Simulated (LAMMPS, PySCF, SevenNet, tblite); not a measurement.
# Lattice parameter a of cubic BN: levels of theory against measurement

Reference value: 3.593 Å (measured, corrected for zero-point motion; as tabulated in Goldzak et al. (2022), arXiv:2208.04865).

**Question.** What do Tersoff BNC.tersoff, GFN2-xTB, SevenNet-l3i5, PBE, PBE0, MP2, CCSD(T) give, and how far is each from the reference?

**Answer.** 
| level (code) | value (Å) | error (%) |
|---|---|---|
| Tersoff BNC.tersoff (LAMMPS) | 3.494 | -2.76 |
| GFN2-xTB (tblite) | 3.642 | +1.36 |
| SevenNet-l3i5 | 3.618 | +0.70 |
| PBE (PySCF) | 3.627 ± 0.02 | +0.95 |
| PBE0 (PySCF) | 3.601 ± 0.02 | +0.22 |
| MP2 (PySCF) | 3.596 ± 0.02 | +0.08 |
| CCSD(T) (PySCF) | 3.603 ± 0.02 | +0.28 |

Leaving aside Tersoff BNC.tersoff (doubt noted below): PBE0, MP2 and CCSD(T) lie within 0.5 % of the reference by their printed values. Their bars of ± 0.02 Å are wider than the differences between them, so these rows don't settle which of the three is nearest. By the printed values GFN2-xTB (+1.36 %) misses by most.

A ± on a computed value is a rough bar: the spread of its extrapolation, a floor set from checks against published values, or a statistical error. Tersoff BNC.tersoff: the potential was made for BN–C nanostructures such as sheets, so cubic BN, with its fourfold bonding, lies outside its purpose. GFN2-xTB: the method was fitted mainly to molecules. GFN2-xTB: the run uses a supercell at the zone centre in place of a k mesh.

Empirical potentials (Tersoff BNC.tersoff) are fitted to chosen data: where that held the value shown, agreement is built in, and what lay outside the fit can be far off. Machine-learned potentials (SevenNet-l3i5) are trained on DFT data: a solid inside that data is no test of them.

Differences are worked out from the printed values.
